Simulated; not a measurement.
PbCl₂ (Pnma, No. 62), treated with PBE-D4 (plane waves, PAW).

Settings: plane-wave cutoff 520 eV, 8×6×4 k mesh (along the axes of the cell as run), Fermi–Dirac smearing 0.01 eV, scalar-relativistic PAW data made under PBE.

Cell (relaxed at this level):

```
CELL_PARAMETERS angstrom
      4.60877     0.00000     0.00000
      0.00000     7.75776     0.00000
      0.00000     0.00000     9.16350
ATOMIC_POSITIONS crystal
  Pb 0.25000 0.73612 0.58954
  Pb 0.25000 0.23612 0.91046
  Pb 0.75000 0.26388 0.41046
  Pb 0.75000 0.76388 0.08954
  Cl 0.25000 0.64255 0.92480
  Cl 0.25000 0.14255 0.57520
  Cl 0.75000 0.35745 0.07520
  Cl 0.75000 0.85745 0.42480
  Cl 0.25000 0.52354 0.33668
  Cl 0.25000 0.02354 0.16332
  Cl 0.75000 0.47646 0.66332
  Cl 0.75000 0.97646 0.83668
```

Estimate the band gap, smallest direct gap on the k points sampled and Γ–Γ gap that the calculation returns.


* **band gap**: 3.84 eV
* **smallest direct gap on the k points sampled**: 3.95 eV
* **Γ–Γ gap**: 4.31 eV

Measured, for comparison: band gap 4.86 eV (temperature not stated, not corrected to a static lattice; as tabulated in Jishi et al. (2016), arXiv:1606.03425).

Spin–orbit coupling is not included; with these elements it can move the gap by several tenths of an eV or more.

Static lattice: no zero-point or thermal effects.

It cost around 90 core-minutes (rough) of CPU time.
